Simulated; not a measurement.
With DFT-PBE with PAW potentials, Ag in the fcc (Cu type) structure (Fm-3m) relaxes to a = 4.148 Å. Ag has 12 nearest neighbours from 2.93 Å (cuboctahedral).

Electronic character: metallic (no gap). Gap from PBE with spin–orbit coupling: none (metallic).

An equation-of-state fit gives a bulk modulus of 90.1 GPa.

Measured, for comparison: a (Å) 4.062 [static lattice; 0 K; as given in Daniel Mejia-Rodriguez, S. B. Trickey, Physical review. B. (2018), arXiv:1807.09216] against 4.148; B₀ (GPa) 110 [static lattice; 0 K; as given in H. Levämäki, M. P. J. Punkkinen, K. Kokko et al., Physical Review B (2014), arXiv:1402.3671] against 90.1. The calculation is for a static lattice.

The PBE relaxation kept the symmetry of its start. The run is not spin-polarised. Scalar-relativistic: spin–orbit coupling is off unless named, which matters more the heavier the elements.

Potentials: the earlier of the program's two PAW sets.
